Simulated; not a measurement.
### Question
HgTe (zinc blende, F-43m) is relaxed with HSE06 in a plane-wave PAW code. What lattice parameters of the conventional cell result?

### Answer
a = 6.567 Å.

### Question
Is it a metal or does it have a gap at this level?

### Answer
No gap at this level.

Measured, for comparison: a (Å) 6.460 [room temperature; as given in R. J. Cava, Huiwen Ji, M. K. Fuccillo et al., Journal of Materials Chemistry C (2013), arXiv:1302.1059] against 6.567. The calculation is for a static lattice.

Symmetry was held in the HSE06 relaxation. The hybrid run found no gap, on a coarse k-mesh. Spin–orbit coupling is left out wherever it is not named.

Potentials: the later of the program's two PAW sets.
